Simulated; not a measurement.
# Si₂ (singlet): PBE, r2SCAN, PBE0, B3LYP, wB97M-V, B2PLYP, RPA-PBE over vertical spin and charge gaps, cc-pVDZ

How well do these functionals follow the top wave-function level for Si₂ (singlet) over vertical spin and charge gaps?

Program: an electronic-structure code, Gaussian basis. Level of theory: cc-pVDZ, all electrons in the functionals, frozen cores in the correlation of double hybrids and RPA. These are calculated values, not measurements.

Plan: PBE, r2SCAN, PBE0, B3LYP, wB97M-V, B2PLYP, RPA-PBE, at charge 0, singlet; charge 0, triplet; charge 1, doublet.

11 further runs of the same task are left out: 1 that didn't finish, 10 set aside as unsound or not needed.

## Step 1: The geometry

The geometry is a PBE0/def2-TZVP stationary point (not a proven minimum).

2 atoms, charge 0, spin multiplicity 1.

Atoms are counted from 1 here; the program's logs count them from 0.

Bond lengths: Si1–Si2 2.286 Å.

No dispersion term is added; wB97M-V holds VV10 nonlocal correlation. B3LYP takes the VWN-RPA correlation.

The geometry shown and the zero of energy belong to the point charge 0, singlet. The yardstick, UCCSD(T), and other wave-function levels (R restricted, U unrestricted, valence and pair active spaces) come from earlier runs.

## Step 2: PBE, charge 0, singlet

File in.yaml:

```yaml
crystal:
  periodic: [false, false, false]
  atoms:
    - {symbol: Si, position_ang: [0.000000, 0.000000, 0.000000]}
    - {symbol: Si, position_ang: [0.000000, 0.000000, 2.286080]}
basis:
  gaussian: {orbitals: cc-pVDZ}
magnetization: {spin_polarized: true, initial_magnetization: 0}
hamiltonian: {xc: {name: PBE}}
output: {orbitals: {seedname: orbitals}}
```

Command:

```sh
$ dft run in.yaml --threads 1 --pin off --events-out ev --progress --plain --max-ram 2393MiB
```

What it wrote:

```text
Functional definition: PBE
  name "PBE"
  cite "Perdew, Burke & Ernzerhof, Phys. Rev. Lett. 77, 3865 (1996) doi:10.1103/PhysRevLett.77.3865"
  parent pbe
  parameter kappa = 0.804
  parameter beta = 0.06672455060314922
  exchange = pbe_x(kappa = kappa, mu = beta*pi^2/3)
  correlation = pbe_c(beta = beta)
370 factors; integrals over basis functions are off by at most 9.7e-4 eV
mean field evaluation 1: about -15742.3676 eV, gradient 5.3e0 eV
mean field evaluation 2: about -15742.4700 eV, gradient 4.4e0 eV
mean field evaluation 4: about -15742.6431 eV, gradient 1.7e0 eV
mean field evaluation 8: about -15742.5763 eV, gradient 2.9e0 eV
mean field evaluation 16: about -15742.7839 eV, gradient 7.1e-1 eV
mean field evaluation 32: about -15743.2344 eV, gradient 1.9e-1 eV
mean field evaluation 64: about -15743.2389 eV, gradient 1.5e-1 eV
mean field evaluation 96: about -15743.0585 eV, gradient 3.6e0 eV
mean field evaluation 128: about -15742.4003 eV, gradient 9.4e-1 eV
mean field evaluation 160: about -15743.3253 eV, gradient 3.9e-1 eV
mean field -15743.33049773 eV, -578.5567245790 hartree, gradient 7.7e-7 eV, S^2 1.006242; 15 other end points of the search recorded, 0 dependent functions left out
reference -15743.33052416 eV, -578.5567255501 hartree; 14, 14 occupied and 22, 22 virtual orbitals, 370 factors
Total energy: -15743.33052416 eV, -578.5567255501 hartree
```

Run time: 7 s. Hardware: 1 thread of Arm Neoverse V2, shared host.

From the report: ⟨S²⟩ of the determinant 1.006 (pure singlet: 0.00). The determinant is far from a pure spin state, so its energy mixes those of several spin states (harmless only where they are near-degenerate, as at dissociation).

## Step 3: PBE, charge 0, triplet

in.yaml: that of step 2 with these lines changed.

```diff
@@ -7,3 +7,3 @@
   gaussian: {orbitals: cc-pVDZ}
-magnetization: {spin_polarized: true, initial_magnetization: 0}
+magnetization: {spin_polarized: true, initial_magnetization: 2}
 hamiltonian: {xc: {name: PBE}}
```

Same command.

What it wrote:

```text
Functional definition: PBE
  name "PBE"
  cite "Perdew, Burke & Ernzerhof, Phys. Rev. Lett. 77, 3865 (1996) doi:10.1103/PhysRevLett.77.3865"
  parent pbe
  parameter kappa = 0.804
  parameter beta = 0.06672455060314922
  exchange = pbe_x(kappa = kappa, mu = beta*pi^2/3)
  correlation = pbe_c(beta = beta)
370 factors; integrals over basis functions are off by at most 9.7e-4 eV
mean field evaluation 1: about -15743.2208 eV, gradient 5.2e0 eV
mean field evaluation 2: about -15743.3925 eV, gradient 3.8e0 eV
mean field evaluation 4: about -15743.5379 eV, gradient 1.0e-1 eV
mean field evaluation 8: about -15743.5363 eV, gradient 6.8e-4 eV
mean field evaluation 16: about -15743.2244 eV, gradient 3.6e0 eV
mean field evaluation 32: about -15739.9445 eV, gradient 4.3e0 eV
mean field -15743.53631663 eV, -578.5642882838 hartree, gradient 5.0e-6 eV, S^2 2.005442; 5 other end points of the search recorded, 0 dependent functions left out
reference -15743.53634441 eV, -578.5642893048 hartree; 15, 13 occupied and 21, 23 virtual orbitals, 370 factors
Total energy: -15743.53634441 eV, -578.5642893048 hartree
```

Wall time 1.5 s (1 thread of Arm Neoverse V2, shared host).

From the report: ⟨S²⟩ of the determinant 2.005 (pure triplet: 2.00).

From charge 0, singlet: -19.9 kJ/mol.

## Step 4: PBE, charge 1, doublet

in.yaml: that of step 3 with these lines changed.

```diff
@@ -7,3 +7,4 @@
   gaussian: {orbitals: cc-pVDZ}
-magnetization: {spin_polarized: true, initial_magnetization: 2}
+total_charge: 1
+magnetization: {spin_polarized: true, initial_magnetization: 1}
 hamiltonian: {xc: {name: PBE}}
```

The command is unchanged.

What it wrote (excerpt; [...] marks lines left out):

```text
Functional definition: PBE
  name "PBE"
  cite "Perdew, Burke & Ernzerhof, Phys. Rev. Lett. 77, 3865 (1996) doi:10.1103/PhysRevLett.77.3865"
  parent pbe
[...]
370 factors; integrals over basis functions are off by at most 9.7e-4 eV
[...]
mean field -15735.40283447 eV, -578.2653883276 hartree, gradient 3.9e-7 eV, S^2 1.770784; 13 other end points of the search recorded, 0 dependent functions left out
reference -15735.40286130 eV, -578.2653893138 hartree; 14, 13 occupied and 22, 23 virtual orbitals, 370 factors
Total energy: -15735.40286130 eV, -578.2653893138 hartree
```

It took 5.5 s on 1 thread of Arm Neoverse V2, shared host.

From the report: ⟨S²⟩ of the determinant 1.771 (pure doublet: 0.75). The determinant is far from a pure spin state, so its energy mixes those of several spin states (harmless only where they are near-degenerate, as at dissociation).

From charge 0, singlet: +764.9 kJ/mol.

## Step 5: r2SCAN, charge 0, singlet

File in.yaml:

```yaml
crystal:
  periodic: [false, false, false]
  atoms:
    - {symbol: Si, position_ang: [0.000000, 0.000000, 0.000000]}
    - {symbol: Si, position_ang: [0.000000, 0.000000, 2.286080]}
basis:
  gaussian: {orbitals: cc-pVDZ}
magnetization: {spin_polarized: true, initial_magnetization: 0}
hamiltonian: {xc: {name: r2SCAN}}
```

The command is unchanged.

What it wrote (excerpt; [...] marks lines left out):

```text
Functional definition: r2SCAN
  name "r2SCAN"
  cite "Furness, Kaplan, Ning, Perdew & Sun, J. Phys. Chem. Lett. 11, 8208 (2020) doi:10.1021/acs.jpclett.0c02405"
  cite "Furness, Kaplan, Ning, Perdew & Sun, J. Phys. Chem. Lett. 11, 9248 (2020) doi:10.1021/acs.jpclett.0c03077"
  parent r2scan
[...]
370 factors; integrals over basis functions are off by at most 9.7e-4 eV
[...]
mean field -15749.74397398 eV, -578.7924154840 hartree, gradient 1.2e-6 eV, S^2 1.012481; 15 other end points of the search recorded, 0 dependent functions left out
reference -15749.74398239 eV, -578.7924157930 hartree; 14, 14 occupied and 22, 22 virtual orbitals, 370 factors
Total energy: -15749.74398239 eV, -578.7924157930 hartree
```

Run time: 20 s. Hardware: 1 thread of Arm Neoverse V2, shared host.

From the report: ⟨S²⟩ of the determinant 1.012 (pure singlet: 0.00). The determinant is far from a pure spin state, so its energy mixes those of several spin states (harmless only where they are near-degenerate, as at dissociation).

## Step 6: r2SCAN, charge 0, triplet

in.yaml: that of step 5 with these lines changed.

```diff
@@ -7,3 +7,3 @@
   gaussian: {orbitals: cc-pVDZ}
-magnetization: {spin_polarized: true, initial_magnetization: 0}
+magnetization: {spin_polarized: true, initial_magnetization: 2}
 hamiltonian: {xc: {name: r2SCAN}}
```

Same command.

What it wrote (excerpt; [...] marks lines left out):

```text
Functional definition: r2SCAN
  name "r2SCAN"
  cite "Furness, Kaplan, Ning, Perdew & Sun, J. Phys. Chem. Lett. 11, 8208 (2020) doi:10.1021/acs.jpclett.0c02405"
  cite "Furness, Kaplan, Ning, Perdew & Sun, J. Phys. Chem. Lett. 11, 9248 (2020) doi:10.1021/acs.jpclett.0c03077"
  parent r2scan
[...]
370 factors; integrals over basis functions are off by at most 9.7e-4 eV
[...]
mean field -15749.87289506 eV, -578.7971532460 hartree, gradient 4.9e-6 eV, S^2 2.010456; 5 other end points of the search recorded, 0 dependent functions left out
reference -15749.87290376 eV, -578.7971535661 hartree; 15, 13 occupied and 21, 23 virtual orbitals, 370 factors
Total energy: -15749.87290376 eV, -578.7971535661 hartree
```

It took 4 s on 1 thread of Arm Neoverse V2, shared host.

From the report: ⟨S²⟩ of the determinant 2.010 (pure triplet: 2.00).

From charge 0, singlet: -12.4 kJ/mol.

## Step 7: r2SCAN, charge 1, doublet

in.yaml: that of step 6 with these lines changed.

```diff
@@ -7,3 +7,5 @@
   gaussian: {orbitals: cc-pVDZ}
-magnetization: {spin_polarized: true, initial_magnetization: 2}
+total_charge: 1
+magnetization: {spin_polarized: true, initial_magnetization: 1}
 hamiltonian: {xc: {name: r2SCAN}}
+output: {forces: true}
```

Launched as before.

What it wrote (excerpt; [...] marks lines left out):

```text
Functional definition: r2SCAN
  name "r2SCAN"
  cite "Furness, Kaplan, Ning, Perdew & Sun, J. Phys. Chem. Lett. 11, 8208 (2020) doi:10.1021/acs.jpclett.0c02405"
  cite "Furness, Kaplan, Ning, Perdew & Sun, J. Phys. Chem. Lett. 11, 9248 (2020) doi:10.1021/acs.jpclett.0c03077"
  parent r2scan
[...]
370 factors; integrals over basis functions are off by at most 9.7e-4 eV
[...]
mean field -15741.74200456 eV, -578.4983485316 hartree, gradient 2.6e-9 eV, S^2 1.794177; 6 other end points of the search recorded, 0 dependent functions left out
[...]
reference -15741.74201412 eV, -578.4983488831 hartree; 14, 13 occupied and 22, 23 virtual orbitals, 370 factors
Total energy: -15741.74201412 eV, -578.4983488831 hartree
Atom 0 at     0.000000     0.000000     0.000000 Å, force    -0.000000    -0.000000     0.029216 eV/Å
Atom 1 at     0.000000     0.000000     2.286080 Å, force     0.000000     0.000000    -0.029216 eV/Å
Dipole moment:    -0.000000     0.000000     0.000000 e Å
```

Run time: 14 s. Hardware: 1 thread of Arm Neoverse V2, shared host.

From the report: ⟨S²⟩ of the determinant 1.794 (pure doublet: 0.75). The determinant is far from a pure spin state, so its energy mixes those of several spin states (harmless only where they are near-degenerate, as at dissociation).

From charge 0, singlet: +772.1 kJ/mol.

## Step 8: PBE0, charge 0, singlet

File in.yaml:

```yaml
crystal:
  periodic: [false, false, false]
  atoms:
    - {symbol: Si, position_ang: [0.000000, 0.000000, 0.000000]}
    - {symbol: Si, position_ang: [0.000000, 0.000000, 2.286080]}
basis:
  gaussian: {orbitals: cc-pVDZ}
magnetization: {spin_polarized: true, initial_magnetization: 0}
hamiltonian: {xc: {name: PBE0}}
output: {orbitals: {seedname: orbitals}}
```

Launched as before.

What it wrote (excerpt; [...] marks lines left out):

```text
Functional definition: PBE0
  name "PBE0"
  cite "Adamo & Barone, J. Chem. Phys. 110, 6158 (1999) doi:10.1063/1.478522"
  cite "Perdew, Burke & Ernzerhof, Phys. Rev. Lett. 77, 3865 (1996) doi:10.1103/PhysRevLett.77.3865"
  parent pbe
[...]
370 factors; integrals over basis functions are off by at most 9.7e-4 eV
[...]
mean field -15744.64833516 eV, -578.6051542114 hartree, gradient 1.3e-6 eV, S^2 1.007376; 12 other end points of the search recorded, 0 dependent functions left out
reference -15744.64835479 eV, -578.6051549324 hartree; 14, 14 occupied and 22, 22 virtual orbitals, 370 factors
Total energy: -15744.64835479 eV, -578.6051549324 hartree
```

Wall time 8 s (1 thread of Arm Neoverse V2, shared host).

From the report: ⟨S²⟩ of the determinant 1.007 (pure singlet: 0.00). The determinant is far from a pure spin state, so its energy mixes those of several spin states (harmless only where they are near-degenerate, as at dissociation).

## Step 9: PBE0, charge 0, triplet

in.yaml: that of step 8 with these lines changed.

```diff
@@ -7,3 +7,3 @@
   gaussian: {orbitals: cc-pVDZ}
-magnetization: {spin_polarized: true, initial_magnetization: 0}
+magnetization: {spin_polarized: true, initial_magnetization: 2}
 hamiltonian: {xc: {name: PBE0}}
```

The command is unchanged.

What it wrote:

```text
Functional definition: PBE0
  name "PBE0"
  cite "Adamo & Barone, J. Chem. Phys. 110, 6158 (1999) doi:10.1063/1.478522"
  cite "Perdew, Burke & Ernzerhof, Phys. Rev. Lett. 77, 3865 (1996) doi:10.1103/PhysRevLett.77.3865"
  parent pbe
  parameter a = 0.25
  parameter kappa = 0.804
  parameter beta = 0.06672455060314922
  exchange = (1 - a)*pbe_x(kappa = kappa, mu = beta*pi^2/3) + a*exact_x
  correlation = pbe_c(beta = beta)
370 factors; integrals over basis functions are off by at most 9.7e-4 eV
mean field evaluation 1: about -15744.6531 eV, gradient 3.8e0 eV
mean field evaluation 2: about -15744.7863 eV, gradient 1.7e0 eV
mean field evaluation 4: about -15744.8133 eV, gradient 3.2e-1 eV
mean field evaluation 8: about -15744.8613 eV, gradient 1.2e-2 eV
mean field evaluation 16: about -15744.6741 eV, gradient 2.1e0 eV
mean field -15744.86134557 eV, -578.6129821992 hartree, gradient 2.7e-6 eV, S^2 2.006446; 2 other end points of the search recorded, 0 dependent functions left out
reference -15744.86136620 eV, -578.6129829575 hartree; 15, 13 occupied and 21, 23 virtual orbitals, 370 factors
Total energy: -15744.86136620 eV, -578.6129829575 hartree
```

Run time: 1.2 s. Hardware: 1 thread of Arm Neoverse V2, shared host.

From the report: ⟨S²⟩ of the determinant 2.006 (pure triplet: 2.00).

From charge 0, singlet: -20.6 kJ/mol.

## Step 10: PBE0, charge 1, doublet

File in.yaml:

```yaml
crystal:
  periodic: [false, false, false]
  atoms:
    - {symbol: Si, position_ang: [0.000000, 0.000000, 0.000000]}
    - {symbol: Si, position_ang: [0.000000, 0.000000, 2.286080]}
basis:
  gaussian: {orbitals: cc-pVDZ}
total_charge: 1
magnetization: {spin_polarized: true, initial_magnetization: 1}
hamiltonian: {xc: {name: PBE0}}
output: {forces: true, orbitals: {seedname: orbitals}}
```

Launched as before.

What it wrote (excerpt; [...] marks lines left out):

```text
Functional definition: PBE0
  name "PBE0"
  cite "Adamo & Barone, J. Chem. Phys. 110, 6158 (1999) doi:10.1063/1.478522"
  cite "Perdew, Burke & Ernzerhof, Phys. Rev. Lett. 77, 3865 (1996) doi:10.1103/PhysRevLett.77.3865"
  parent pbe
[...]
370 factors; integrals over basis functions are off by at most 9.7e-4 eV
[...]
mean field -15736.68100185 eV, -578.3123601124 hartree, gradient 2.3e-7 eV, S^2 1.773383; 12 other end points of the search recorded, 0 dependent functions left out
[...]
reference -15736.68102209 eV, -578.3123608562 hartree; 14, 13 occupied and 22, 23 virtual orbitals, 370 factors
Total energy: -15736.68102209 eV, -578.3123608562 hartree
Atom 0 at     0.000000     0.000000     0.000000 Å, force     0.000000    -0.000000    -0.134933 eV/Å
Atom 1 at     0.000000     0.000000     2.286080 Å, force    -0.000000     0.000000     0.134933 eV/Å
Dipole moment:     0.038255     0.000000     0.000000 e Å
```

Run time: 9 s. Hardware: 1 thread of Arm Neoverse V2, shared host.

From the report: ⟨S²⟩ of the determinant 1.773 (pure doublet: 0.75). The determinant is far from a pure spin state, so its energy mixes those of several spin states (harmless only where they are near-degenerate, as at dissociation).

From charge 0, singlet: +768.7 kJ/mol.

## Step 11: B3LYP, charge 0, singlet

File in.yaml:

```yaml
crystal:
  periodic: [false, false, false]
  atoms:
    - {symbol: Si, position_ang: [0.000000, 0.000000, 0.000000]}
    - {symbol: Si, position_ang: [0.000000, 0.000000, 2.286080]}
basis:
  gaussian: {orbitals: cc-pVDZ}
magnetization: {spin_polarized: true, initial_magnetization: 0}
hamiltonian: {xc: {name: B3LYP}}
```

The command is unchanged.

What it wrote (excerpt; [...] marks lines left out):

```text
Functional definition: B3LYP
  name "B3LYP"
  cite "Stephens, Devlin, Chabalowski & Frisch, J. Phys. Chem. 98, 11623 (1994) doi:10.1021/j100096a001"
  cite "Becke, Phys. Rev. A 38, 3098 (1988) doi:10.1103/PhysRevA.38.3098"
  cite "Lee, Yang & Parr, Phys. Rev. B 37, 785 (1988) doi:10.1103/PhysRevB.37.785"
  cite "Vosko, Wilk & Nusair, Can. J. Phys. 58, 1200 (1980) doi:10.1139/p80-159"
[...]
370 factors; integrals over basis functions are off by at most 9.7e-4 eV
[...]
mean field -15752.30400430 eV, -578.8864948629 hartree, gradient 1.5e-6 eV, S^2 1.005115; 14 other end points of the search recorded, 0 dependent functions left out
reference -15752.30418370 eV, -578.8865014556 hartree; 14, 14 occupied and 22, 22 virtual orbitals, 370 factors
Total energy: -15752.30418370 eV, -578.8865014556 hartree
```

It took 7.5 s on 1 thread of Arm Neoverse V2, shared host.

From the report: ⟨S²⟩ of the determinant 1.005 (pure singlet: 0.00). The determinant is far from a pure spin state, so its energy mixes those of several spin states (harmless only where they are near-degenerate, as at dissociation).

## Step 12: B3LYP, charge 0, triplet

in.yaml: that of step 11 with these lines changed.

```diff
@@ -7,3 +7,3 @@
   gaussian: {orbitals: cc-pVDZ}
-magnetization: {spin_polarized: true, initial_magnetization: 0}
+magnetization: {spin_polarized: true, initial_magnetization: 2}
 hamiltonian: {xc: {name: B3LYP}}
```

The command is unchanged.

What it wrote (excerpt; [...] marks lines left out):

```text
Functional definition: B3LYP
  name "B3LYP"
  cite "Stephens, Devlin, Chabalowski & Frisch, J. Phys. Chem. 98, 11623 (1994) doi:10.1021/j100096a001"
  cite "Becke, Phys. Rev. A 38, 3098 (1988) doi:10.1103/PhysRevA.38.3098"
  cite "Lee, Yang & Parr, Phys. Rev. B 37, 785 (1988) doi:10.1103/PhysRevB.37.785"
  cite "Vosko, Wilk & Nusair, Can. J. Phys. 58, 1200 (1980) doi:10.1139/p80-159"
[...]
370 factors; integrals over basis functions are off by at most 9.7e-4 eV
[...]
mean field -15752.46044603 eV, -578.8922439904 hartree, gradient 1.5e-6 eV, S^2 2.004084; 5 other end points of the search recorded, 0 dependent functions left out
reference -15752.46062651 eV, -578.8922506229 hartree; 15, 13 occupied and 21, 23 virtual orbitals, 370 factors
Total energy: -15752.46062651 eV, -578.8922506229 hartree
```

Wall time 2 s (1 thread of Arm Neoverse V2, shared host).

From the report: ⟨S²⟩ of the determinant 2.004 (pure triplet: 2.00).

From charge 0, singlet: -15.1 kJ/mol.

## Step 13: B3LYP, charge 1, doublet

in.yaml: that of step 12 with these lines changed.

```diff
@@ -7,3 +7,4 @@
   gaussian: {orbitals: cc-pVDZ}
-magnetization: {spin_polarized: true, initial_magnetization: 2}
+total_charge: 1
+magnetization: {spin_polarized: true, initial_magnetization: 1}
 hamiltonian: {xc: {name: B3LYP}}
```

Same command.

What it wrote (excerpt; [...] marks lines left out):

```text
Functional definition: B3LYP
  name "B3LYP"
  cite "Stephens, Devlin, Chabalowski & Frisch, J. Phys. Chem. 98, 11623 (1994) doi:10.1021/j100096a001"
  cite "Becke, Phys. Rev. A 38, 3098 (1988) doi:10.1103/PhysRevA.38.3098"
  cite "Lee, Yang & Parr, Phys. Rev. B 37, 785 (1988) doi:10.1103/PhysRevB.37.785"
  cite "Vosko, Wilk & Nusair, Can. J. Phys. 58, 1200 (1980) doi:10.1139/p80-159"
[...]
370 factors; integrals over basis functions are off by at most 9.7e-4 eV
[...]
mean field -15744.32878883 eV, -578.5934111000 hartree, gradient 6.7e-6 eV, S^2 1.722904; 15 other end points of the search recorded, 0 dependent functions left out
reference -15744.32896570 eV, -578.5934175999 hartree; 14, 13 occupied and 22, 23 virtual orbitals, 370 factors
Total energy: -15744.32896570 eV, -578.5934175999 hartree
```

Run time: 5.5 s. Hardware: 1 thread of Arm Neoverse V2, shared host.

From the report: ⟨S²⟩ of the determinant 1.723 (pure doublet: 0.75). The determinant is far from a pure spin state, so its energy mixes those of several spin states (harmless only where they are near-degenerate, as at dissociation).

From charge 0, singlet: +769.5 kJ/mol.

## Step 14: wB97M-V, charge 0, singlet

File in.yaml:

```yaml
crystal:
  periodic: [false, false, false]
  atoms:
    - {symbol: Si, position_ang: [0.000000, 0.000000, 0.000000]}
    - {symbol: Si, position_ang: [0.000000, 0.000000, 2.286080]}
basis:
  gaussian: {orbitals: cc-pVDZ}
magnetization: {spin_polarized: true, initial_magnetization: 0}
hamiltonian: {xc: {name: wB97M-V}}
output: {orbitals: {seedname: orbitals}}
```

Same command.

What it wrote (excerpt; [...] marks lines left out):

```text
Functional definition: wB97M-V
  name "wB97M-V"
  cite "Mardirossian & Head-Gordon, J. Chem. Phys. 144, 214110 (2016) doi:10.1063/1.4952647"
  cite "Becke, J. Chem. Phys. 107, 8554 (1997) doi:10.1063/1.475007"
  cite "Vydrov & Van Voorhis, J. Chem. Phys. 133, 244103 (2010) doi:10.1063/1.3521275"
  # Of w^i u^j: cxij and so on, Table III.
[...]
  gx(w, u) = 1 - cx + cx01*u + cx10*w
  gss(w, u) = css00 + css04*u^4 + css10*w + css20*w^2 + css43*w^4*u^3
  gos(w, u) = cos00 + cos10*w + (cos20 + cos21*u)*w^2 + (cos60 + cos61*u)*w^6
[...]
      + integral(e_c_pw_mod_opposite_spin*gos(b97_w_opposite, b97_u_opposite)) + vv10(b, c)
370 factors; integrals over basis functions are off by at most 9.7e-4 eV
126 factors; integrals over basis functions are off by at most 9.9e-6 eV
[...]
mean field -15750.25480483 eV, -578.8111881712 hartree, gradient 2.8e-6 eV, S^2 1.001746; 8 other end points of the search recorded, 0 dependent functions left out
reference -15750.25483250 eV, -578.8111891882 hartree; 14, 14 occupied and 22, 22 virtual orbitals, 370 factors
Total energy: -15750.25483250 eV, -578.8111891882 hartree
```

Wall time 16 s (1 thread of Arm Neoverse V2, shared host).

From the report: ⟨S²⟩ of the determinant 1.002 (pure singlet: 0.00). The determinant is far from a pure spin state, so its energy mixes those of several spin states (harmless only where they are near-degenerate, as at dissociation).

(Part 1 of 2 ends here.)
